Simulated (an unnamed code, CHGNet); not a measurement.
For rock-salt KBr, the machine-learned potential CHGNet 0.3.0 (trained on PBE and PBE+U data) gives:

```
Quantity                          Result
------------------------------  --------
equilibrium lattice constant a   6.722 Å
TO(Γ) frequency                  88 cm⁻¹
elastic constant C11            31.0 GPa
elastic constant C44             3.8 GPa
Voigt–Reuss–Hill shear modulus   5.1 GPa
```

Question: What does r²SCAN in the unnamed code (plane waves, PAW) give for the same quantities?

Answer: 
- lattice constant a: 6.609 Å (decreases by 1.7 %)
- zone-centre TO phonon frequency: 116 cm⁻¹ (rises by 32 %)
- elastic constant C11: 38.6 GPa (increases by 25 %)
- elastic constant C44: 5.3 GPa (rises by 39 %)
- Voigt–Reuss–Hill shear modulus: 8.7 GPa (rises by 71 %)

For comparison: lattice constant a 6.541 Å (measured, low temperature, no zero-point or thermal correction; as tabulated in Doll and Stoll (1998), arXiv:cond-mat/9801031); zone-centre TO phonon frequency 113 cm⁻¹ (measured, temperature not stated, no zero-point or thermal correction, sources range from 113 to 123; as tabulated in Stupka (2014), arXiv:1601.08107); elastic constant C11 34.8 GPa (measured, temperature not stated, not corrected to a static lattice; as tabulated in Oses et al. (2018), arXiv:1811.08464); elastic constant C44 5.1 GPa (measured, temperature not stated, not corrected to a static lattice; as tabulated in Oses et al. (2018), arXiv:1811.08464).

Changes are worked out from the printed values.

Unless a cell is named, each level is at its own relaxed cell (CHGNet 0.3.0 37.96, r²SCAN 36.08 Å³/atom).

The unnamed code's density-functional and Hartree–Fock values are scalar-relativistic unless marked +SOC, with PAW data made under PBE.

The unnamed code is a first-principles code.
